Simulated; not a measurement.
A calculation on cubic ReO₃ returned lattice constant a 3.746 Å, bulk modulus 264 GPa.

For reference: lattice constant a 3.750 Å (measured, 12 K, zero-point motion not removed; as tabulated in Božin et al. (2012), arXiv:1206.7116).

Which level of theory produced these numbers?
A) PBE+SOC
B) PBE
C) revPBE
D) r²SCAN+SOC

D, r²SCAN+SOC

The others give: PBE+SOC 3.775 Å, 240 GPa; revPBE 3.789 Å, 233 GPa; PBE 3.775 Å, 242 GPa.

Unless a cell is named, each level is at its own relaxed cell (PBE 13.45, PBE+SOC 13.45, r²SCAN+SOC 13.14, revPBE 13.60 Å³/atom).

The crystal itself was run without spin with revPBE, PBE; a magnetic state was not tried in these runs.

The program's density-functional and Hartree–Fock values are scalar-relativistic unless marked +SOC, with PAW data made under PBE.
